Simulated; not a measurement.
SiNi in space group Pnma (No. 62; Si on 4c, Ni on 4c), plane-wave PAW PBEsol, all energies at zero smearing, with the estimated change up to a 700 eV cutoff added, with one set of potentials and settings (totals compare only within such a set). Cell of 8 atoms (4 Si, 4 Ni): -25710.647 eV.

```tsv
element	reference phase	E (eV/atom)
Si	Fd-3m, 2 atoms in the cell	-621.4938
Ni	Fm-3m, 1 atoms in the cell, spin-polarised	-5804.9838
```

Formation energy per atom, worked out: (-25710.647 − 4×(-621.4938) − 4×(-5804.9838))/8 = -0.592 eV/atom (-57 kJ per mol of atoms), at 0 K, without zero-point energy or fitted corrections.

Measured, for comparison: ΔH_f (eV/atom) -0.44 [room temperature; 298 K; as given in Amanda Wang, Ryan Kingsbury, Matthew McDermott et al., Scientific Reports (2021), doi:10.1038/s41598-021-94550-5] against -0.59. The calculation is for a static lattice.

Symmetry was held in the PBEsol relaxation; of distortions, only those at the zone centre were tested. The run is not spin-polarised. The references are the lowest solids computed at this level, not always the standard phases.

Potentials: the earlier of the program's two PAW sets. The files were generated under PBE; for other functionals the program regenerates the frozen cores, and for LDA and PBEsol the local potential too.
